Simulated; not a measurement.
## Property card for NbO$_{2}$

NbO2:
```
CELL_PARAMETERS angstrom
     -6.81541     6.81541     2.99662
      6.81541    -6.81541     2.99662
      6.81541     6.81541    -2.99662
ATOMIC_POSITIONS crystal
  Nb 0.52328 0.76341 0.98518
  Nb 0.28810 0.77328 0.25987
  Nb 0.77823 0.53810 0.01482
  Nb 0.51341 0.02823 0.74013
  Nb 0.22672 0.48659 0.51482
  Nb 0.46190 0.47672 0.24013
  Nb 0.97177 0.71190 0.48518
  Nb 0.23659 0.22177 0.75987
  Nb 0.97185 0.22909 0.00806
  Nb 0.71379 0.22185 0.24276
  Nb 0.22103 0.96379 0.99194
  Nb 0.97909 0.47103 0.75724
  Nb 0.77815 0.02091 0.49194
  Nb 0.03621 0.02815 0.25724
  Nb 0.52897 0.28621 0.50806
  Nb 0.77091 0.77897 0.74276
  O  0.00137 0.39940 0.14882
  O  0.60255 0.25137 0.10198
  O  0.25058 0.85255 0.85118
  O  0.14940 0.50058 0.89802
  O  0.74863 0.85060 0.35118
  O  0.14745 0.99863 0.39802
  O  0.49942 0.39745 0.64882
  O  0.60060 0.74942 0.60198
  O  0.49404 0.88264 0.13670
  O  0.10735 0.74404 0.11140
  O  0.74594 0.35735 0.86330
  O  0.63264 0.99594 0.88860
  O  0.25596 0.36736 0.36330
  O  0.64265 0.50596 0.38860
  O  0.00406 0.89265 0.63670
  O  0.11736 0.25406 0.61140
  O  0.00562 0.60469 0.34497
  O  0.41065 0.25562 0.90093
  O  0.25972 0.66065 0.65503
  O  0.35469 0.50972 0.09907
  O  0.74438 0.64531 0.15503
  O  0.33935 0.99438 0.59907
  O  0.49028 0.58935 0.84497
  O  0.39531 0.74028 0.40093
  O  0.48387 0.09328 0.36371
  O  0.87016 0.73387 0.89058
  O  0.72958 0.12016 0.63629
  O  0.84328 0.97958 0.10942
  O  0.26613 0.15672 0.13629
  O  0.87984 0.51613 0.60942
  O  0.02042 0.12984 0.86371
  O  0.90672 0.27042 0.39058
```

Space group I4_1/a (No. 88); conventional cell a = b = 13.631 Å, c = 5.993 Å, α = β = γ = 90.00°.

Method: DFT-PBEsol with PAW potentials. The cell and atoms are relaxed at this level. Other levels are named where they apply.

### Cell and energy

```
Quantity                                                      Result
-----------------------------------------------------  -------------
Volume per atom                                             11.60 Å³
Density                                                   5.96 g/cm³
Formation energy from the elements (no fitted shifts)  -2.57 eV/atom
```

### Electronic structure

```
Item                                                                                                                           Result
----------------------------------------  -------------------------------------------------------------------------------------------
Band gap                                                                                                           0.40 eV (indirect)
Valence-band maximum                      off the standard path, at k = (0.250, 0.260, -0.260) in fractions of the reciprocal vectors
Conduction-band minimum                   off the standard path, at k = (-0.083, 0.083, 0.021) in fractions of the reciprocal vectors
Smallest direct gap on the standard path                                                                                      0.53 eV
Electron effective mass                                                                           1.6, 4.8, 5.3 mₑ (principal values)
Hole effective mass                                                                              0.94, 4.6, 4.6 mₑ (principal values)
```

### Mechanics

```
Quantity                                                                                                              Result
--------------------------------------------  ------------------------------------------------------------------------------
Bulk modulus (Birch–Murnaghan fit)                                                                                 2180 kbar
Pressure derivative B′                                                                                                   2.7
Elastic constants (relaxed ions, GPa)         C11 = 370, C12 = 112, C13 = 181, C33 = 395, C44 = 84.8, C66 = 51.4, C16 = -0.5
Mechanical stability                                                                  stable (all eigenvalues of C positive)
Hill bulk and shear moduli                                                                                  230 and 84.4 GPa
Young's modulus                                                                                                      226 GPa
Poisson's ratio                                                                                                         0.34
Debye temperature from the elastic constants                                                                           556 K
```

Measured values beside these (the calculation is for a static lattice, so differences also hold thermal and zero-point effects unless the basis says static lattice):

```tsv
quantity	measured	PBEsol	basis and source
gap (eV)	0.88	0.40 (no spin–orbit coupling)	resistance against temperature, as cited; temperature not stated; as given in Samuel Berman, Ainur Zhussupbekova, Jos E. Boschker et al., Physical review. B. (2023), arXiv:2311.16469
```

The first step of the workflow began from a Materials Project structure, measured or hypothetical; the Crystallography Open Database files this formula in space group No. 88, but the cells were not matched. Its standing as an ambient phase is unchecked. Symmetry was held in the PBEsol relaxation; whether a distortion lowers the energy is not shown. The run is not spin-polarised. The references are the lowest solids computed at this level, not always the standard phases (solids in place of the gases). Spin–orbit coupling is left out wherever it is not named.

Potentials: the earlier of the program's two PAW sets. The files were generated under PBE; for other functionals the program regenerates the frozen cores, and for LDA and PBEsol the local potential too.
